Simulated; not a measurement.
System: propyl chloride, C3H7Cl (charge 0, singlet). SMILES: C(Cl)CC
Geometry: optimised at B3LYP-D3(BJ)/def2-TZVP.

HF/STO-3G beside other levels, property by property. Terms: atomisation electronic, to ground-state atoms; non-relativistic; UHF or UKS for open shells; spin-orbit terms left out; frozen cores in correlated levels; no dispersion term unless named. CBS marks a two-point X^-3 extrapolation of the correlation energy; Hartree-Fock from the larger set. The bracket is a focal-point correction in the basis named. Ab initio and DFT rows: single points at B3LYP-D3(BJ) geometries, with unscaled harmonic terms from B3LYP/6-31G* at its own minima, enthalpies of formation by atomisation with measured atoms.

Measured values: G2/97 table in ASE (Curtiss et al.); they hold spin-orbit and core effects, anharmonicity and other conformers. Coupled cluster is a level with limits of its own, used here on species with T1 under 0.025 (0.045 for open shells) and stable references: (a) RI-MP2/CBS(cc-pV(T+d)Z,cc-pV(Q+d)Z)+[CCSD(T)-MP2]/cc-pV(D+d)Z; (b) RI-MP2/CBS(cc-pV(T+d)Z,cc-pV(Q+d)Z)+[CCSD(T)-MP2]/cc-pV(T+d)Z.

```tsv
property	HF/STO-3G	B3LYP/STO-3G	r2SCAN-D4/def2-TZVPD (unnamed code + dftd4)	wB97X-V/def2-TZVPD	to compare with
C-Cl bond dissociation enthalpy at 298 K, to [CH2]CC + Cl atom (kcal/mol)	61.3	91.0	82.2	86.3	86.6 coupled cluster (b)
C-H bond dissociation enthalpy at 298 K, to C[CH]CCl + H atom (kcal/mol)	100.9	121.7	90.3	96.6	99.1 coupled cluster (a)
C-C bond dissociation enthalpy at 298 K, to [CH2]CCl + [CH3] (CH3) (kcal/mol)	86.2	109.9	80.2	90.6	90.1 coupled cluster (b)
C-H bond dissociation enthalpy at 298 K, to [CH2]CCCl + H atom (kcal/mol)	103.8	129.5	95.9	101.0	102.7 coupled cluster (a)
atomisation energy (kcal/mol)	930.4	1170.8	987.2	986.3	986.6 coupled cluster (b)
enthalpy of formation at 298 K (kcal/mol)	24.7	-215.7	-32.1	-31.2	-31.5 measured
C-H bond dissociation enthalpy at 298 K, to CC[CH]Cl + H atom (kcal/mol)	100.8	124.9	91.1	96.0	98.8 coupled cluster (a)
```

As the rows show:
- C-Cl bond dissociation enthalpy at 298 K, to [CH2]CC + Cl atom: HF/STO-3G lies 25.3 kcal/mol below coupled cluster.
- C-H bond dissociation enthalpy at 298 K, to C[CH]CCl + H atom: HF/STO-3G lies 1.8 kcal/mol above coupled cluster.
- C-C bond dissociation enthalpy at 298 K, to [CH2]CCl + [CH3] (CH3): HF/STO-3G lies 3.9 kcal/mol below coupled cluster.
- C-H bond dissociation enthalpy at 298 K, to [CH2]CCCl + H atom: HF/STO-3G lies 1.1 kcal/mol above coupled cluster.
- atomisation energy: HF/STO-3G lies 56.2 kcal/mol below coupled cluster.
- enthalpy of formation at 298 K: HF/STO-3G lies 56.2 kcal/mol above the measured value.
- C-H bond dissociation enthalpy at 298 K, to CC[CH]Cl + H atom: HF/STO-3G lies 2.0 kcal/mol above coupled cluster.

The properties are those with a value to compare with, at most eight drawn at random. No case is left out for the size of its miss. Left out are saddle points of the reference geometry, anions that the best level run finds unbound, excited spin states, species near biochemistry, cases with under five habitual levels, runs that failed or whose electronic state is in doubt, and table entries that another table contradicts.
